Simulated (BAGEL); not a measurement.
# C2H4O (acetaldehyde): HF/3-21G (density fitting with cc-pvqz-jkfit)

Aim: the vertical ionisation energy of C2H4O (acetaldehyde) at HF/3-21G (density fitting with cc-pvqz-jkfit), from 2 runs. 

Program for the calculation: BAGEL 1.2.2.

**Experimental background.**

From NIST CCCBDB, for the gas: dipole moment 2.69 D.

The runs below are set against these values where they give the same quantity.

### 1 The molecule

C2H4O has 7 atoms, charge 0, and is taken as a singlet. As SMILES, `CC=O`. The coordinates come from a PBE0-D4/def2-TZVP relaxation.

Bond lengths: C1–C2 1.494 Å, C2–O3 1.200 Å, C1–H4 1.095 Å, C1–H5 1.089 Å, C1–H6 1.095 Å, C2–H7 1.113 Å. Angles: C1–C2–O3 124.8°, C1–C2–H7 115.0°, O3–C2–H7 120.2°, C2–C1–H4 109.4°, C2–C1–H5 110.9°, C2–C1–H6 109.4°, H4–C1–H5 110.2°, H4–C1–H6 106.5°, H5–C1–H6 110.2°.

### 2 The energy at HF/3-21G (density fitting with cc-pvqz-jkfit)

input.json

```json
{ "bagel" : [

{
  "title" : "molecule",
  "basis" : "3-21g",
  "df_basis" : "cc-pvqz-jkfit",
  "angstrom" : true,
  "geometry" : [
    { "atom" : "C", "xyz" : [      -0.499870,       0.318980,      -0.256180 ] },
    { "atom" : "C", "xyz" : [       0.667960,      -0.423170,       0.307880 ] },
    { "atom" : "O", "xyz" : [       1.559240,      -0.892950,      -0.343730 ] },
    { "atom" : "H", "xyz" : [      -1.426940,      -0.181110,       0.041630 ] },
    { "atom" : "H", "xyz" : [      -0.436060,       0.378160,      -1.341720 ] },
    { "atom" : "H", "xyz" : [      -0.535360,       1.324010,       0.176110 ] },
    { "atom" : "H", "xyz" : [       0.671030,      -0.523920,       1.416030 ] }
  ]
},

{
  "title" : "hf"
},

{
  "title" : "print",
  "file" : "orbitals.molden",
  "orbitals" : true
}

]}
```

Run with:

```
$ BAGEL_NUM_THREADS=1 BAGEL input.json > input.out
```

Standard output:

```text
* using 1 threads per process

  ===============================================================
  ===============================================================

  *** Geometry ***

  { "atom" : "C", "xyz" : [     -0.944617,      0.602785,     -0.484110 ] },
  { "atom" : "C", "xyz" : [      1.262261,     -0.799675,      0.581809 ] },
  { "atom" : "O", "xyz" : [      2.946537,     -1.687431,     -0.649556 ] },
  { "atom" : "H", "xyz" : [     -2.696526,     -0.342248,      0.078669 ] },
  { "atom" : "H", "xyz" : [     -0.824034,      0.714619,     -2.535483 ] },
  { "atom" : "H", "xyz" : [     -1.011684,      2.502016,      0.332800 ] },
  { "atom" : "H", "xyz" : [      1.268063,     -0.990065,      2.675909 ] },

  Number of auxiliary basis functions:      522

  Since a DF basis is specified, we compute 2- and 3-index integrals:
    o Being stored without compression. Storage requirement is 0.005 GB

  Number of basis functions:       35
  Number of electrons      :       24

    * METHOD: MOLECULE                             0.17

  *** RHF ***

  === Nuclear Repulsion ===
    69.9981840629

      * DIIS with orbital gradients will be used.

  === RHF iteration (3-21g) ===
      0       -151.91874069          0.03600009           0.01
      1       -151.98946548          0.02799527           0.01
      2       -152.05204253          0.00303983           0.01
      3       -152.05393655          0.00117884           0.02
      4       -152.05425950          0.00047313           0.02
      5       -152.05434448          0.00011223           0.01
      6       -152.05434685          0.00002571           0.01
      7       -152.05434698          0.00000779           0.01
      8       -152.05434699          0.00000308           0.01
      9       -152.05434699          0.00000064           0.01
     10       -152.05434699          0.00000019           0.01
     11       -152.05434699          0.00000008           0.02
     12       -152.05434699          0.00000003           0.02
     13       -152.05434699          0.00000001           0.01
     14       -152.05434699          0.00000000           0.02
    * SCF iteration converged.

    * Permanent dipole moment:
           (    0.926919,    -0.505137,    -0.492046) a.u.

    * METHOD: HF                                   0.27

    * METHOD: PRINT                                0.00

  ===============================================================
```

Wall time 0.6 s (1 thread of Arm Neoverse V2, shared host).

### 3 The doublet cation, same level

hf.json

```json
{ "bagel" : [

{
  "title" : "molecule",
  "basis" : "3-21g",
  "df_basis" : "cc-pvqz-jkfit",
  "angstrom" : "true",
  "geometry" : [
    { "atom" : "C", "xyz" : [      -0.499870,       0.318980,      -0.256180 ] },
    { "atom" : "C", "xyz" : [       0.667960,      -0.423170,       0.307880 ] },
    { "atom" : "O", "xyz" : [       1.559240,      -0.892950,      -0.343730 ] },
    { "atom" : "H", "xyz" : [      -1.426940,      -0.181110,       0.041630 ] },
    { "atom" : "H", "xyz" : [      -0.436060,       0.378160,      -1.341720 ] },
    { "atom" : "H", "xyz" : [      -0.535360,       1.324010,       0.176110 ] },
    { "atom" : "H", "xyz" : [       0.671030,      -0.523920,       1.416030 ] }
  ]
},

{
  "title" : "uhf",
  "charge" : 1,
  "nopen" : 1
},

{
  "title" : "print",
  "file" : "orbitals.molden",
  "orbitals" : "true"
}

]}
```

Run with:

```
$ BAGEL_NUM_THREADS=1 BAGEL hf.json > hf.out
```

Standard output:

```text
* using 1 threads per process

  ===============================================================
  ===============================================================

  *** Geometry ***

  { "atom" : "C", "xyz" : [     -0.944617,      0.602785,     -0.484110 ] },
  { "atom" : "C", "xyz" : [      1.262261,     -0.799675,      0.581809 ] },
  { "atom" : "O", "xyz" : [      2.946537,     -1.687431,     -0.649556 ] },
  { "atom" : "H", "xyz" : [     -2.696526,     -0.342248,      0.078669 ] },
  { "atom" : "H", "xyz" : [     -0.824034,      0.714619,     -2.535483 ] },
  { "atom" : "H", "xyz" : [     -1.011684,      2.502016,      0.332800 ] },
  { "atom" : "H", "xyz" : [      1.268063,     -0.990065,      2.675909 ] },

  Number of auxiliary basis functions:      522

  Since a DF basis is specified, we compute 2- and 3-index integrals:
    o Being stored without compression. Storage requirement is 0.005 GB

  Number of basis functions:       35
  Number of electrons      :       24

    * METHOD: MOLECULE                             0.16

  *** Open-shell HF ***

  === Nuclear Repulsion ===
    69.9981840629

      * DIIS with orbital gradients will be used.

  === UHF iteration (3-21g) ===
      0       -151.56611831          0.06356077           0.03
      1       -151.64094805          0.05932335           0.03
      2       -151.67371124          0.04685735           0.03
      3       -151.72300856          0.00681186           0.03
      4       -151.73006877          0.00344655           0.03
      5       -151.73237558          0.00098970           0.03
      6       -151.73259323          0.00029445           0.03
      7       -151.73266222          0.00008705           0.03
      8       -151.73268623          0.00005305           0.03
      9       -151.73270121          0.00004991           0.03
     10       -151.73271357          0.00003788           0.03
     11       -151.73272756          0.00001681           0.03
     12       -151.73272896          0.00000589           0.03
     13       -151.73272911          0.00000282           0.03
     14       -151.73272915          0.00000215           0.03
     15       -151.73272919          0.00000142           0.03
     16       -151.73272922          0.00000069           0.03
     17       -151.73272921          0.00000044           0.03
     18       -151.73272922          0.00000014           0.03
     19       -151.73272922          0.00000008           0.03
     20       -151.73272922          0.00000005           0.03
     21       -151.73272922          0.00000002           0.03
     22       -151.73272922          0.00000001           0.03
    * SCF iteration converged.

    * S^2 (UHF) is 0.7834

    * Permanent dipole moment:
           (    0.499308,    -0.224765,    -0.795160) a.u.

    * METHOD: UHF                                  0.70

    * METHOD: PRINT                                0.00

  ===============================================================
```

It took 1 s on 1 thread of Arm Neoverse V2, shared host.

### 4 What came out

At HF/3-21G (density fitting with cc-pvqz-jkfit):

| quantity | value |
| --- | --- |
| singlet C2H4O: total energy | -152.05435 Eh |
| singlet C2H4O: dipole moment | 2.96 D |
| singlet C2H4O: HOMO energy | -11.27 eV |
| singlet C2H4O: LUMO energy | 4.47 eV |
| singlet C2H4O: HOMO–LUMO gap | 15.74 eV |
| doublet cation: total energy | -151.73273 Eh |
| doublet cation: ⟨S²⟩ | 0.783 |
| vertical ionisation energy (to the doublet cation) | 8.752 eV |

Removing an electron at fixed nuclei costs 8.75 eV (844 kJ/mol). The negative HOMO energy of the first species, 11.27 eV, lies 2.51 eV above that difference. At HF/3-21G: Experiment gives 2.69 D for the dipole moment (NIST CCCBDB), so the computed value is 0.27 D (10 %) too high.
